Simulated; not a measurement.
# SiPH2 (doublet): PBE, r2SCAN, PBE0, B3LYP, wB97M-V, B2PLYP, RPA-PBE over vertical spin and charge gaps, cc-pVTZ

How well do these functionals follow the top wave-function level for SiPH2 (doublet) over vertical spin and charge gaps?

Computed with an electronic-structure code, Gaussian basis. Level: cc-pVTZ, all electrons in the functionals, frozen cores in the correlation of double hybrids and RPA.

The runs, in order: PBE, r2SCAN, PBE0, B3LYP, wB97M-V, B2PLYP, RPA-PBE, at charge 0, doublet; charge 0, quartet; charge 1, singlet; charge 1, triplet.

9 further runs of the same task are left out: 4 for a known fault of the program, 5 set aside as unsound or not needed.

## 1. The geometry

The geometry is a PBE0/def2-TZVP stationary point (not a proven minimum).

4 atoms, charge 0, spin multiplicity 2.

Atoms are counted from 1 here; the program's logs count them from 0.

Bond lengths: Si1–P2 2.059 Å, Si1–H3 1.485 Å, Si1–H4 1.485 Å. Angles: P2–Si1–H3 124.2°, P2–Si1–H4 124.2°, H3–Si1–H4 111.6°.

No dispersion term is added; wB97M-V holds VV10 nonlocal correlation. B3LYP takes the VWN-RPA correlation.

The geometry shown and the zero of energy belong to the point charge 0, doublet. The yardstick, UCCSDT(Q), and other wave-function levels (R restricted, U unrestricted, valence and pair active spaces) come from earlier runs.

## 2. PBE, charge 0, doublet

The input, in.yaml:

```yaml
crystal:
  periodic: [false, false, false]
  atoms:
    - {symbol: Si, position_ang: [0.000000, 0.000000, 1.016675]}
    - {symbol: P, position_ang: [0.000000, 0.000000, -1.042393]}
    - {symbol: H, position_ang: [0.000000, 1.227985, 1.851803]}
    - {symbol: H, position_ang: [0.000000, -1.227985, 1.851803]}
basis:
  gaussian: {orbitals: cc-pVTZ}
magnetization: {spin_polarized: true, initial_magnetization: 1}
hamiltonian: {xc: {name: PBE}}
output: {orbitals: {seedname: orbitals}}
```

Launch:

```bash
$ dft run in.yaml --threads 2 --pin off --events-out ev --progress --plain --max-ram 15360MiB --backend cuda --devices 0, --max-vram 18GiB
```

Output, cut to the lines that bear on the results:

```text
Functional definition: PBE
  name "PBE"
  cite "Perdew, Burke & Ernzerhof, Phys. Rev. Lett. 77, 3865 (1996) doi:10.1103/PhysRevLett.77.3865"
  parent pbe
[...]
660 factors; their error is unknown
[...]
mean field -17189.21804424 eV, -631.6921118553 hartree, gradient 5.5e-5 eV, S^2 0.763821; 7 other end points of the search recorded, 0 dependent functions left out
reference -17189.21807547 eV, -631.6921130032 hartree; 16, 15 occupied and 80, 81 virtual orbitals, 660 factors
Total energy: -17189.21807547 eV, -631.6921130032 hartree
```

It took 1.8 s on 1 × H100 (card shared with other runs) with 2 threads of AMD EPYC 7R13, shared host; peak host memory 0.77 GiB.

From the report: ⟨S²⟩ of the determinant 0.764 (pure doublet: 0.75).

## 3. PBE, charge 0, quartet

in.yaml, as its differences from that of step 2:

```diff
@@ -9,3 +9,3 @@
   gaussian: {orbitals: cc-pVTZ}
-magnetization: {spin_polarized: true, initial_magnetization: 1}
+magnetization: {spin_polarized: true, initial_magnetization: 3}
 hamiltonian: {xc: {name: PBE}}
```

The command is unchanged.

Output, cut to the lines that bear on the results:

```text
Functional definition: PBE
  name "PBE"
  cite "Perdew, Burke & Ernzerhof, Phys. Rev. Lett. 77, 3865 (1996) doi:10.1103/PhysRevLett.77.3865"
  parent pbe
[...]
660 factors; their error is unknown
[...]
mean field -17187.01073630 eV, -631.6109947848 hartree, gradient 7.5e-6 eV, S^2 3.760048; 0 other end points of the search recorded, 0 dependent functions left out
reference -17187.01077202 eV, -631.6109960975 hartree; 17, 14 occupied and 79, 82 virtual orbitals, 660 factors
Total energy: -17187.01077202 eV, -631.6109960975 hartree
```

Run time: 3.1 s. Hardware: 1 × H100 (card shared with other runs) with 2 threads of AMD EPYC 7R13, shared host; peak host memory 0.76 GiB.

From the report: ⟨S²⟩ of the determinant 3.760 (pure quartet: 3.75).

From charge 0, doublet: +50.9 kcal/mol.

## 4. PBE, charge 1, singlet

in.yaml, as its differences from that of step 3:

```diff
@@ -9,3 +9,4 @@
   gaussian: {orbitals: cc-pVTZ}
-magnetization: {spin_polarized: true, initial_magnetization: 3}
+total_charge: 1
+magnetization: {spin_polarized: true, initial_magnetization: 0}
 hamiltonian: {xc: {name: PBE}}
```

Launch:

```bash
$ dft run in.yaml --threads 1 --pin off --events-out ev --progress --plain --max-ram 2560MiB --backend cpu
```

Output, cut to the lines that bear on the results:

```text
Functional definition: PBE
  name "PBE"
  cite "Perdew, Burke & Ernzerhof, Phys. Rev. Lett. 77, 3865 (1996) doi:10.1103/PhysRevLett.77.3865"
  parent pbe
[...]
660 factors; their error is unknown
[...]
mean field -17180.19027648 eV, -631.3603475094 hartree, gradient 9.6e-6 eV, S^2 0.717100; 9 other end points of the search recorded, 0 dependent functions left out
reference -17180.19030848 eV, -631.3603486855 hartree; 15, 15 occupied and 81, 81 virtual orbitals, 660 factors
Total energy: -17180.19030848 eV, -631.3603486855 hartree
```

Wall time 6.5 s (1 thread of AMD EPYC 7R13, shared host).

From the report: ⟨S²⟩ of the determinant 0.717 (pure singlet: 0.00). The determinant is far from a pure spin state, so its energy mixes those of several spin states (harmless only where they are near-degenerate, as at dissociation).

From charge 0, doublet: +208.2 kcal/mol.

## 5. PBE, charge 1, triplet

in.yaml, as its differences from that of step 4:

```diff
@@ -10,3 +10,3 @@
 total_charge: 1
-magnetization: {spin_polarized: true, initial_magnetization: 0}
+magnetization: {spin_polarized: true, initial_magnetization: 2}
 hamiltonian: {xc: {name: PBE}}
```

Launch:

```bash
$ dft run in.yaml --threads 2 --pin off --events-out ev --progress --plain --max-ram 15360MiB --backend cuda --devices 0, --max-vram 18GiB
```

Output, cut to the lines that bear on the results:

```text
Functional definition: PBE
  name "PBE"
  cite "Perdew, Burke & Ernzerhof, Phys. Rev. Lett. 77, 3865 (1996) doi:10.1103/PhysRevLett.77.3865"
  parent pbe
[...]
660 factors; their error is unknown
[...]
mean field -17180.22102357 eV, -631.3614774440 hartree, gradient 4.2e-5 eV, S^2 2.005493; 3 other end points of the search recorded, 0 dependent functions left out
reference -17180.22105647 eV, -631.3614786534 hartree; 16, 14 occupied and 80, 82 virtual orbitals, 660 factors
Total energy: -17180.22105647 eV, -631.3614786534 hartree
```

Run time: 2.8 s. Hardware: 1 × H100 (card shared with other runs) with 2 threads of AMD EPYC 7R13, shared host; peak host memory 0.77 GiB.

From the report: ⟨S²⟩ of the determinant 2.005 (pure triplet: 2.00).

From charge 0, doublet: +207.5 kcal/mol.

## 6. r2SCAN, charge 0, doublet

in.yaml, as its differences from that of step 5:

```diff
@@ -9,5 +9,3 @@
   gaussian: {orbitals: cc-pVTZ}
-total_charge: 1
-magnetization: {spin_polarized: true, initial_magnetization: 2}
-hamiltonian: {xc: {name: PBE}}
-output: {orbitals: {seedname: orbitals}}
+magnetization: {spin_polarized: true, initial_magnetization: 1}
+hamiltonian: {xc: {name: r2SCAN}}
```

The command is unchanged.

Output, cut to the lines that bear on the results:

```text
Functional definition: r2SCAN
  name "r2SCAN"
  cite "Furness, Kaplan, Ning, Perdew & Sun, J. Phys. Chem. Lett. 11, 8208 (2020) doi:10.1021/acs.jpclett.0c02405"
  cite "Furness, Kaplan, Ning, Perdew & Sun, J. Phys. Chem. Lett. 11, 9248 (2020) doi:10.1021/acs.jpclett.0c03077"
  parent r2scan
[...]
660 factors; their error is unknown
[...]
mean field -17196.21534475 eV, -631.9492579062 hartree, gradient 2.4e-5 eV, S^2 0.783174; 3 other end points of the search recorded, 0 dependent functions left out
reference -17196.21535532 eV, -631.9492582947 hartree; 16, 15 occupied and 80, 81 virtual orbitals, 660 factors
Total energy: -17196.21535532 eV, -631.9492582947 hartree
```

It took 1.9 s on 1 × H100 (card shared with other runs) with 2 threads of AMD EPYC 7R13, shared host; peak host memory 0.79 GiB.

From the report: ⟨S²⟩ of the determinant 0.783 (pure doublet: 0.75).

## 7. r2SCAN, charge 0, quartet

in.yaml, as its differences from that of step 6:

```diff
@@ -9,3 +9,4 @@
   gaussian: {orbitals: cc-pVTZ}
-magnetization: {spin_polarized: true, initial_magnetization: 1}
+magnetization: {spin_polarized: true, initial_magnetization: 3}
 hamiltonian: {xc: {name: r2SCAN}}
+output: {forces: true}
```

Same command.

Output:

```text
Functional definition: r2SCAN
  name "r2SCAN"
  cite "Furness, Kaplan, Ning, Perdew & Sun, J. Phys. Chem. Lett. 11, 8208 (2020) doi:10.1021/acs.jpclett.0c02405"
  cite "Furness, Kaplan, Ning, Perdew & Sun, J. Phys. Chem. Lett. 11, 9248 (2020) doi:10.1021/acs.jpclett.0c03077"
  parent r2scan
  parameter k0 = 0.174
  parameter k1 = 0.065
  parameter a1 = 4.9479
  exchange = r2scan_x(k0 = k0, k1 = k1, a1 = a1)
  correlation = r2scan_c
660 factors; their error is unknown
mean field evaluation 1: about -17193.3323 eV, gradient 9.7e0 eV
mean field evaluation 2: about -17193.7323 eV, gradient 7.0e0 eV
mean field evaluation 4: about -17194.1656 eV, gradient 5.4e-1 eV
mean field evaluation 8: about -17194.1364 eV, gradient 1.2e-1 eV
mean field evaluation 16: about -17194.1365 eV, gradient 8.4e-5 eV
mean field -17194.13646273 eV, -631.8728604010 hartree, gradient 8.4e-5 eV, S^2 3.770652; 0 other end points of the search recorded, 0 dependent functions left out
the calculation of the forces begins
reference -17194.13647418 eV, -631.8728608218 hartree; 17, 14 occupied and 79, 82 virtual orbitals, 660 factors
Total energy: -17194.13647418 eV, -631.8728608218 hartree
Atom 0 at     0.000000     0.000000     1.016675 Å, force     0.000000     0.000000     4.544954 eV/Å
Atom 1 at     0.000000     0.000000    -1.042393 Å, force    -0.000000     0.000000    -4.200670 eV/Å
Atom 2 at     0.000000     1.227985     1.851803 Å, force    -0.000000     0.057343    -0.172142 eV/Å
Atom 3 at     0.000000    -1.227985     1.851803 Å, force    -0.000000    -0.057343    -0.172142 eV/Å
Dipole moment:    -0.000000     0.000000    -0.001586 e Å
```

It took 3.7 s on 1 × H100 (card shared with other runs) with 2 threads of AMD EPYC 7R13, shared host; peak host memory 0.79 GiB.

From the report: ⟨S²⟩ of the determinant 3.771 (pure quartet: 3.75).

From charge 0, doublet: +47.9 kcal/mol.

## 8. r2SCAN, charge 1, singlet

in.yaml, as its differences from that of step 7:

```diff
@@ -9,4 +9,4 @@
   gaussian: {orbitals: cc-pVTZ}
-magnetization: {spin_polarized: true, initial_magnetization: 3}
+total_charge: 1
+magnetization: {spin_polarized: true, initial_magnetization: 0}
 hamiltonian: {xc: {name: r2SCAN}}
-output: {forces: true}
```

Launch:

```bash
$ dft run in.yaml --threads 1 --pin off --events-out ev --progress --plain --max-ram 2560MiB --backend cpu
```

Output, cut to the lines that bear on the results:

```text
Functional definition: r2SCAN
  name "r2SCAN"
  cite "Furness, Kaplan, Ning, Perdew & Sun, J. Phys. Chem. Lett. 11, 8208 (2020) doi:10.1021/acs.jpclett.0c02405"
  cite "Furness, Kaplan, Ning, Perdew & Sun, J. Phys. Chem. Lett. 11, 9248 (2020) doi:10.1021/acs.jpclett.0c03077"
  parent r2scan
[...]
660 factors; their error is unknown
[...]
mean field -17187.14371865 eV, -631.6158817959 hartree, gradient 1.3e-5 eV, S^2 0.837218; 10 other end points of the search recorded, 0 dependent functions left out
reference -17187.14372981 eV, -631.6158822062 hartree; 15, 15 occupied and 81, 81 virtual orbitals, 660 factors
Total energy: -17187.14372981 eV, -631.6158822062 hartree
```

Wall time 20 s (1 thread of AMD EPYC 7R13, shared host).

From the report: ⟨S²⟩ of the determinant 0.837 (pure singlet: 0.00). The determinant is far from a pure spin state, so its energy mixes those of several spin states (harmless only where they are near-degenerate, as at dissociation).

From charge 0, doublet: +209.2 kcal/mol.

## 9. r2SCAN, charge 1, triplet

in.yaml, as its differences from that of step 8:

```diff
@@ -10,3 +10,4 @@
 total_charge: 1
-magnetization: {spin_polarized: true, initial_magnetization: 0}
+magnetization: {spin_polarized: true, initial_magnetization: 2}
 hamiltonian: {xc: {name: r2SCAN}}
+output: {forces: true}
```

Launch:

```bash
$ dft run in.yaml --threads 2 --pin off --events-out ev --progress --plain --max-ram 15360MiB --backend cuda --devices 0, --max-vram 18GiB
```

Output:

```text
Functional definition: r2SCAN
  name "r2SCAN"
  cite "Furness, Kaplan, Ning, Perdew & Sun, J. Phys. Chem. Lett. 11, 8208 (2020) doi:10.1021/acs.jpclett.0c02405"
  cite "Furness, Kaplan, Ning, Perdew & Sun, J. Phys. Chem. Lett. 11, 9248 (2020) doi:10.1021/acs.jpclett.0c03077"
  parent r2scan
  parameter k0 = 0.174
  parameter k1 = 0.065
  parameter a1 = 4.9479
  exchange = r2scan_x(k0 = k0, k1 = k1, a1 = a1)
  correlation = r2scan_c
660 factors; their error is unknown
mean field evaluation 1: about -17186.1753 eV, gradient 1.2e1 eV
mean field evaluation 2: about -17186.7656 eV, gradient 8.2e0 eV
mean field evaluation 4: about -17187.2237 eV, gradient 9.2e-1 eV
mean field evaluation 8: about -17187.1976 eV, gradient 2.2e-2 eV
mean field -17187.19761962 eV, -631.6178626200 hartree, gradient 6.2e-5 eV, S^2 2.011433; 0 other end points of the search recorded, 0 dependent functions left out
the calculation of the forces begins
reference -17187.19763116 eV, -631.6178630443 hartree; 16, 14 occupied and 80, 82 virtual orbitals, 660 factors
Total energy: -17187.19763116 eV, -631.6178630443 hartree
Atom 0 at     0.000000     0.000000     1.016675 Å, force     0.000000    -0.000000     2.992060 eV/Å
Atom 1 at     0.000000     0.000000    -1.042393 Å, force     0.000000     0.000000    -2.650964 eV/Å
Atom 2 at     0.000000     1.227985     1.851803 Å, force    -0.000000     0.051590    -0.170548 eV/Å
Atom 3 at     0.000000    -1.227985     1.851803 Å, force    -0.000000    -0.051590    -0.170548 eV/Å
Dipole moment:    -0.000000     0.000000     0.343074 e Å
```

Run time: 1.8 s. Hardware: 1 × H100 (card shared with other runs) with 2 threads of AMD EPYC 7R13, shared host; peak host memory 0.79 GiB.

From the report: ⟨S²⟩ of the determinant 2.011 (pure triplet: 2.00).

From charge 0, doublet: +208.0 kcal/mol.

## 10. PBE0, charge 0, doublet

in.yaml, as its differences from that of step 9:

```diff
@@ -9,5 +9,4 @@
   gaussian: {orbitals: cc-pVTZ}
-total_charge: 1
-magnetization: {spin_polarized: true, initial_magnetization: 2}
-hamiltonian: {xc: {name: r2SCAN}}
-output: {forces: true}
+magnetization: {spin_polarized: true, initial_magnetization: 1}
+hamiltonian: {xc: {name: PBE0}}
+output: {orbitals: {seedname: orbitals}}
```

Launched as before.

Output, cut to the lines that bear on the results:

```text
Functional definition: PBE0
  name "PBE0"
  cite "Adamo & Barone, J. Chem. Phys. 110, 6158 (1999) doi:10.1063/1.478522"
  cite "Perdew, Burke & Ernzerhof, Phys. Rev. Lett. 77, 3865 (1996) doi:10.1103/PhysRevLett.77.3865"
  parent pbe
[...]
688 factors; their error is unknown
[...]
mean field -17190.74487210 eV, -631.7482217444 hartree, gradient 5.0e-5 eV, S^2 0.776354; 3 other end points of the search recorded, 0 dependent functions left out
reference -17190.74489575 eV, -631.7482226135 hartree; 16, 15 occupied and 80, 81 virtual orbitals, 688 factors
Total energy: -17190.74489575 eV, -631.7482226135 hartree
```

Run time: 1.8 s. Hardware: 1 × H100 (card shared with other runs) with 2 threads of AMD EPYC 7R13, shared host; peak host memory 0.79 GiB.

From the report: ⟨S²⟩ of the determinant 0.776 (pure doublet: 0.75).

## 11. PBE0, charge 0, quartet

in.yaml, as its differences from that of step 10:

```diff
@@ -9,4 +9,4 @@
   gaussian: {orbitals: cc-pVTZ}
-magnetization: {spin_polarized: true, initial_magnetization: 1}
+magnetization: {spin_polarized: true, initial_magnetization: 3}
 hamiltonian: {xc: {name: PBE0}}
-output: {orbitals: {seedname: orbitals}}
+output: {forces: true, orbitals: {seedname: orbitals}}
```

Launched as before.

Output, cut to the lines that bear on the results:

```text
Functional definition: PBE0
  name "PBE0"
  cite "Adamo & Barone, J. Chem. Phys. 110, 6158 (1999) doi:10.1063/1.478522"
  cite "Perdew, Burke & Ernzerhof, Phys. Rev. Lett. 77, 3865 (1996) doi:10.1103/PhysRevLett.77.3865"
  parent pbe
[...]
688 factors; their error is unknown
[...]
mean field -17188.68264151 eV, -631.6724361681 hartree, gradient 3.9e-5 eV, S^2 3.763763; 0 other end points of the search recorded, 0 dependent functions left out
[...]
Total energy: -17188.68266831 eV, -631.6724371529 hartree
Atom 0 at     0.000000     0.000000     1.016675 Å, force     0.000000     0.000000     4.553000 eV/Å
Atom 1 at     0.000000     0.000000    -1.042393 Å, force    -0.000000     0.000000    -4.189319 eV/Å
Atom 2 at     0.000000     1.227985     1.851803 Å, force    -0.000000     0.067159    -0.181840 eV/Å
Atom 3 at     0.000000    -1.227985     1.851803 Å, force    -0.000000    -0.067159    -0.181840 eV/Å
Dipole moment:    -0.000000     0.000000    -0.008602 e Å
```

Run time: 3.9 s. Hardware: 1 × H100 (card shared with other runs) with 2 threads of AMD EPYC 7R13, shared host; peak host memory 0.8 GiB.

From the report: ⟨S²⟩ of the determinant 3.764 (pure quartet: 3.75).

From charge 0, doublet: +47.6 kcal/mol.

## 12. PBE0, charge 1, singlet

in.yaml, as its differences from that of step 11:

```diff
@@ -9,4 +9,5 @@
   gaussian: {orbitals: cc-pVTZ}
-magnetization: {spin_polarized: true, initial_magnetization: 3}
+total_charge: 1
+magnetization: {spin_polarized: true, initial_magnetization: 0}
 hamiltonian: {xc: {name: PBE0}}
-output: {forces: true, orbitals: {seedname: orbitals}}
+output: {orbitals: {seedname: orbitals}}
```

Launch:

```bash
$ dft run in.yaml --threads 1 --pin off --events-out ev --progress --plain --max-ram 2560MiB --backend cpu
```

Output, cut to the lines that bear on the results:

```text
Functional definition: PBE0
  name "PBE0"
  cite "Adamo & Barone, J. Chem. Phys. 110, 6158 (1999) doi:10.1063/1.478522"
  cite "Perdew, Burke & Ernzerhof, Phys. Rev. Lett. 77, 3865 (1996) doi:10.1103/PhysRevLett.77.3865"
  parent pbe
[...]
688 factors; their error is unknown
[...]
mean field -17181.72206896 eV, -631.4166398446 hartree, gradient 1.2e-5 eV, S^2 0.800617; 5 other end points of the search recorded, 0 dependent functions left out
reference -17181.72209280 eV, -631.4166407209 hartree; 15, 15 occupied and 81, 81 virtual orbitals, 688 factors
Total energy: -17181.72209280 eV, -631.4166407209 hartree
```

It took 8 s on 1 thread of AMD EPYC 7R13, shared host.

From the report: ⟨S²⟩ of the determinant 0.801 (pure singlet: 0.00). The determinant is far from a pure spin state, so its energy mixes those of several spin states (harmless only where they are near-degenerate, as at dissociation).

From charge 0, doublet: +208.1 kcal/mol.

[end of part 1 of 3]
